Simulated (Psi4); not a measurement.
**H2CO (formaldehyde) at HF/6-311++G(3df,3pd)**

What is the energy difference between two shapes of H2CO (formaldehyde) at HF/6-311++G(3df,3pd)? 

Program for the calculation: Psi4 1.11.

2 further runs of the same task are left out: 2 set aside as unsound or not needed.

**The experiment to reproduce.**

From NIST CCCBDB, for the gas: dipole moment 2.33 D.

The results are compared with them further down.

## (1) Starting point

H2CO: 4 atoms, total charge 0, spin state singlet. SMILES: `C=O`. Geometry: relaxed at PBE0-D4/def2-TZVP.

Bond lengths: C1–O2 1.195 Å, C1–H3 1.109 Å, C1–H4 1.109 Å. Angles: O2–C1–H3 122.0°, O2–C1–H4 122.0°, H3–C1–H4 116.0°.

## (2) The charge distribution at HF/6-311++G(3df,3pd)

Input file ch2o.py:

```python
import psi4

psi4.set_memory('1600 MB')
psi4.set_num_threads(1)
psi4.core.set_output_file('psi4.out', False)

geom = psi4.geometry("""
0 1
C     -0.00529123    -0.00415740    -0.00623610
O      1.30769048     1.02876690     1.51423754
H     -1.02952279     1.05767971    -1.49382850
H     -0.27268748    -2.08228922    -0.01417295
units bohr
symmetry c1
""")

psi4.set_options({
    'basis': '6-311++G(3df,3pd)',
    'scf_type': 'pk',
})

e_tot, wfn = psi4.energy("scf", molecule=geom, return_wfn=True)
psi4.oeprop(wfn, "ESP_AT_NUCLEI", "MBIS_CHARGES", title="SCF")
print('E =', round(e_tot, 9))
```

Command:

```console
$ python ch2o.py
```

psi4.out:

```text
[...]
  Running in c1 symmetry.
[...]
  Nuclear repulsion =   31.458073210444926
[...]
  Multiplicity = 1
[...]
  Nalpha       = 8
  Nbeta        = 8
[...]
    Number of basis functions: 114
[...]
   @RHF iter   1:  -113.84955814604299   -7.28826e-01   3.38905e-03 ADIIS/DIIS
[...]
   @RHF iter   8:  -113.91219257147159   -9.66418e-08   2.41058e-07 DIIS
[...]
    Orbital Energies [Eh]
    ---------------------
    Doubly Occupied:
       1A    -20.578149     2A    -11.340841     3A     -1.413865
       4A     -0.867591     5A     -0.695657     6A     -0.656031
       7A     -0.542676     8A     -0.441920
[...]
  @RHF Final Energy:  -113.91219257147159
   => Energetics <=
    Nuclear Repulsion Energy =             31.4580732104449261
    One-Electron Energy =                -217.6670887105079828
    Two-Electron Energy =                  72.2968229285914674
    Total Energy =                       -113.9121925714715928
[...]
 Multipole Moments:
 ------------------------------------------------------------------------------------
     Multipole            Electronic (a.u.)      Nuclear  (a.u.)        Total (a.u.)
 ------------------------------------------------------------------------------------
 L = 1.  Multiply by 2.5417464519 to convert [e a0] to [Debye]
 Dipole X            :          0.6488127           -1.2903665           -0.6415539
 Dipole Y            :          0.5105435           -1.0152113           -0.5046679
 Dipole Z            :          0.7512563           -1.4941846           -0.7429284
 Magnitude           :                                                    1.1037317
[...]
```

On the terminal:

```text
E = -113.912192571
```

Run time: 4.5 s. Hardware: 1 thread of Intel Xeon Platinum 8488C (Sapphire Rapids), shared host; peak memory 0.51 GiB.

Atomic charges (e):

```
atom    MBIS
  C1  +0.417
  O2  -0.497
  H3  +0.040
  H4  +0.040
```

## (3) The distorted shape

Input file input.dat:

```
memory 1.6 GB

molecule {
  C
  O 1 1.130125
  H 1 1.206596 2 126.02043
  H 1 1.130592 2 123.03021 3 179.68246
  units angstrom
  symmetry c1
}

set {
  basis 6-311++G(3df,3pd)
  scf_type pk
}

result, w = energy("scf", return_wfn=True)
oeprop(w, "ESP_AT_NUCLEI", "MBIS_CHARGES")
```

Command:

```console
$ psi4 input.dat output.dat -n 1
```

output.dat:

```text
[...]
  Running in c1 symmetry.
[...]
  Nuclear repulsion =   32.353684975955282
[...]
  Multiplicity = 1
[...]
  Nalpha       = 8
  Nbeta        = 8
[...]
    Number of basis functions: 114
[...]
   @RHF iter   1:  -113.83982892497600   -6.23006e-01   3.43629e-03 DIIS/ADIIS
[...]
   @RHF iter   8:  -113.90215155709993   -6.23518e-08   2.17843e-07 DIIS
[...]
    Orbital Energies [Eh]
    ---------------------
    Doubly Occupied:
       1A    -20.580834     2A    -11.342304     3A     -1.464081
       4A     -0.843369     5A     -0.697091     6A     -0.675635
       7A     -0.578306     8A     -0.424850
[...]
  @RHF Final Energy:  -113.90215155709993
   => Energetics <=
    Nuclear Repulsion Energy =             32.3536849759552823
    One-Electron Energy =                -219.2987469940288463
    Two-Electron Energy =                  73.0429104609736441
    Total Energy =                       -113.9021515570999270
[...]
 Multipole Moments:
 ------------------------------------------------------------------------------------
     Multipole            Electronic (a.u.)      Nuclear  (a.u.)        Total (a.u.)
 ------------------------------------------------------------------------------------
 L = 1.  Multiply by 2.5417464519 to convert [e a0] to [Debye]
 Dipole X            :         -0.0037826            0.0045931            0.0008105
 Dipole Y            :         -0.0595200            0.0245243           -0.0349957
 Dipole Z            :          1.3661500           -2.2860274           -0.9198774
 Magnitude           :                                                    0.9205432
[...]
```

Run time: 4.5 s. Hardware: 1 thread of Intel Xeon Platinum 8488C (Sapphire Rapids), shared host; peak memory 0.52 GiB.

Atomic charges (e):

```
atom    MBIS
  C1  +0.462
  O2  -0.468
  H3  -0.006
  H4  +0.012
```

## (4) Outcome

At HF/6-311++G(3df,3pd):

| quantity | value |
| --- | --- |
| first shape: total energy | -113.91219 Eh |
| first shape: dipole moment | 2.81 D |
| first shape: HOMO energy | -12.03 eV |
| first shape: LUMO energy | 1.10 eV |
| first shape: HOMO–LUMO gap | 13.13 eV |
| distorted shape: total energy | -113.90215 Eh |
| distorted shape: dipole moment | 2.34 D |
| distorted shape: HOMO energy | -11.56 eV |
| distorted shape: LUMO energy | 1.14 eV |
| distorted shape: HOMO–LUMO gap | 12.70 eV |
| energy change with the atoms displaced | 0.273 eV |

With the atoms displaced the energy rises by 0.27 eV (6.3 kcal/mol). The first shape isn't relaxed at this level, so the change isn't measured from a minimum. Experiment gives 2.33 D for the dipole moment (NIST CCCBDB), so the computed value is 0.48 D (20 %) too high.
